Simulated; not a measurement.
For rhombohedral A7 Bi, RPBE (PAW) gives:

```
Property                              Result
------------------------------  ------------
equilibrium lattice constant a       4.600 Å
lattice parameter c                 12.814 Å
cohesive energy                 2.08 eV/atom
```

Question: What does B3LYP (VWN-RPA form) (PAW) give for the same quantities?

Answer: 
- lattice constant a: 4.540 Å (falls by 1.3 %)
- lattice parameter c: 13.997 Å (increases by 9.2 %)
- cohesive energy: 2.14 eV/atom (goes up by 0.06 eV/atom)

For comparison: lattice constant a 4.533 Å (measured, low temperature, zero-point motion not removed, hexagonal setting; as tabulated in Arnaud et al. (2016), arXiv:1602.08959); lattice parameter c 11.796 Å (measured, low temperature, zero-point motion not removed, hexagonal setting; as tabulated in Arnaud et al. (2016), arXiv:1602.08959).

Changes are worked out from the printed values.

Unless a cell is named, each level is at its own relaxed cell (RPBE 39.13, B3LYP (VWN-RPA form) 41.64 Å³/atom).

Levels without +SOC leave out spin–orbit coupling, which shifts energies and cells of such heavy elements.

Caveats: for a layered or molecular solid the relaxed cell lies over 5 % above the published volume, where the minimum can be shallow (RPBE, B3LYP (VWN-RPA form)); the cell comes from a level without a dispersion term, which matters for the spacing of layers, chains or molecules (RPBE, B3LYP (VWN-RPA form)). The program's density-functional and Hartree–Fock values are scalar-relativistic unless marked +SOC, with PAW data made under PBE.
